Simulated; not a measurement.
Problem. Pb (fcc (Cu type), Fm-3m) is relaxed with LDA (plane waves, PAW). What lattice parameters of the conventional cell result?

Solution. a = 4.882 Å.

Measured, for comparison: a (Å) 4.902 [static lattice; 0 K; as given in Gábor I. Csonka, John P. Perdew, Adrienn Ruzsinszky et al., Physical Review B (2009), arXiv:0903.4037] against 4.882. The calculation is for a static lattice.

The cell was relaxed with LDA under the symmetry of its start. Spin–orbit coupling is left out wherever it is not named.

Potentials: the earlier of the program's two PAW sets. The files were generated under PBE; for other functionals the program regenerates the frozen cores, and for LDA and PBEsol the local potential too.
